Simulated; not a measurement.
BeO: computed property card

BeO:
```
CELL_PARAMETERS angstrom
      2.69278     0.00000     0.00000
     -1.34639     2.33202     0.00000
      0.00000     0.00000     4.37264
ATOMIC_POSITIONS crystal
  Be 0.33333 0.66667 0.99990
  Be 0.66667 0.33333 0.49990
  O  0.33333 0.66667 0.37760
  O  0.66667 0.33333 0.87760
```

Space group P6_3mc (No. 186), wurtzite; conventional cell a = b = 2.6928 Å, c = 4.3726 Å, α = β = 90.00°, γ = 120.00°.

Method: PBEsol in a plane-wave PAW code. The cell and atoms are relaxed at this level. Other levels are named where they apply.

Cell and energy:

```
Item                                                             Result
-----------------------------------------------------  ----------------
Volume per atom                                                 6.86 Å³
Density                                                      3.03 g/cm³
Formation energy from the elements (no fitted shifts)  -268 kJ/mol-atom
```

Electronic structure:

```
Quantity                                                      Result
----------------------------  --------------------------------------
Band gap                                            7.51 eV (direct)
Valence-band maximum                                            at Γ
Conduction-band minimum                                         at Γ
Electron effective mass       0.54, 0.61, 0.61 mₑ (principal values)
Hole effective mass             0.38, 3.4, 3.4 mₑ (principal values)
HSE06 gap on the PBEsol cell                                 9.55 eV
```

Mechanics:

```
Quantity                                                                                                     Result
-----------------------------------------------------------  ------------------------------------------------------
Bulk modulus (Birch–Murnaghan fit)                                                                          218 GPa
Pressure derivative B′                                                                                          3.7
Elastic constants (relaxed ions, GPa)                        C11 = 437, C12 = 125, C13 = 89.7, C33 = 475, C44 = 138
Mechanical stability                                                         stable (all eigenvalues of C positive)
Hill bulk and shear moduli                                                                          218 and 155 GPa
Young's modulus                                                                                             375 GPa
Poisson's ratio                                                                                                0.21
Debye temperature from the elastic constants                                                                 1240 K
Piezoelectric stress constants (proper, relaxed ions, C/m²)        e15 = e24 = -0.09, e31 = e32 = -0.23, e33 = 0.38
```

Dielectric response:

```
Quantity                                                                      Value
--------------------------------------------------------  -------------------------
Electronic dielectric constant ε∞ (DFPT)                  3.11 (xx = yy), 3.17 (zz)
Static dielectric constant ε0 (ions relaxed, cell fixed)  6.82 (xx = yy), 7.63 (zz)
Born charges (a third of the trace)                             Be +1.81, O -1.81 e
Largest static χ(2) component                                             0.81 pm/V
```

Phonons:

```
Property                                                                   Value
--------------------------------------------------  ----------------------------
Highest zone-centre frequency (without LO–TO term)                      871 cm⁻¹
Zone-centre stability                                     no imaginary mode at Γ
Dynamical stability on the path                     stable (no imaginary branch)
Zero-point energy                                                 114.8 meV/atom
Vibrational entropy at 300 K                              7.2 J/(K·mol of atoms)
```

Measured values beside these (the calculation is for a static lattice, so differences also hold thermal and zero-point effects unless the basis says static lattice):

| quantity | measured | PBEsol | basis and source |
|---|---|---|---|
| gap (eV) | 11.29 | 7.51; HSE06 9.55 | Γ/Γ; static lattice; as given in Anna Miglio, Véronique Brousseau-Couture, Emile Godbout et al., npj Computational Materials (2020), arXiv:2011.12765 |
| ε∞ | 2.95 | 3.13 | temperature not stated; as given in Jiangang He, Cesare Franchini, Journal of Physics Condensed Matter (2017), arXiv:1706.08159 |
| K_Hill (GPa) | 224 | 218 | temperature not stated; as given in Cormac Toher, Corey Oses, Jose J. Plata et al., Physical Review Materials (2017), arXiv:1611.05714 |
| C11 (GPa) | 461 | 437 | temperature not stated; as given in arXiv:1811.08464 |
| C12 (GPa) | 126 | 125 | temperature not stated; as given in arXiv:1811.08464 |
| C13 (GPa) | 88.5 | 89.7 | temperature not stated; as given in arXiv:1811.08464 |
| C33 (GPa) | 492 | 475 | temperature not stated; as given in arXiv:1811.08464 |
| C44 (GPa) | 148 | 138 | temperature not stated; as given in arXiv:1811.08464 |

Symmetry was held in the PBEsol relaxation. Signs of piezoelectric constants follow the polarity of the cell as given. The references are the lowest solids computed at this level, not always the standard phases (solids in place of the gases).

Potentials: the earlier of the program's two PAW sets. The files were generated under PBE; for other functionals the program regenerates the frozen cores, and for LDA and PBEsol the local potential too.
